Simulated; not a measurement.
Problem. BiClO in space group P4/nmm (No. 129; Bi on 2c, Cl on 2c, O on 2a) is relaxed with the unnamed program at the PBE level (PAW). What lattice parameters of the conventional cell result?

Solution. a = 3.910 Å, c = 8.152 Å.

Problem. Give the free coordinates with the occupied sites.

Solution. In one choice of origin and axes:

| atom | site | symmetry | x | y | z |
|---|---|---|---|---|---|
| Bi | 2c | 4mm | 0.5000 | 0.0000 | 0.1568 |
| Cl | 2c | 4mm | 0.0000 | 0.5000 | 0.3277 |
| O | 2a | -4m2 | 0.0000 | 0.0000 | 0.0000 |

Problem. Is it a metal or does it have a gap at this level?

Solution. A gap of 2.62 eV, indirect.

Measured, for comparison: gap (eV) 3.32 [optical gap; temperature not stated; as given in Zhao Ran, Xinjiang Wang, Yuwei Li et al., npj Computational Materials (2018), arXiv:1808.07618] against 2.62 (no spin–orbit coupling). The calculation is for a static lattice.

The first step of the workflow began from a Materials Project structure, measured or hypothetical; the Crystallography Open Database files this formula in space group No. 129, but the cells were not matched. Its standing as an ambient phase is unchecked. Symmetry was held in the PBE relaxation; whether a distortion lowers the energy is not shown. A crystal of weakly bound layers computed without a dispersion correction: the cell and the soft elastic constants depend strongly on that. Spin–orbit coupling is left out wherever it is not named.

Potentials: the later of the program's two PAW sets.
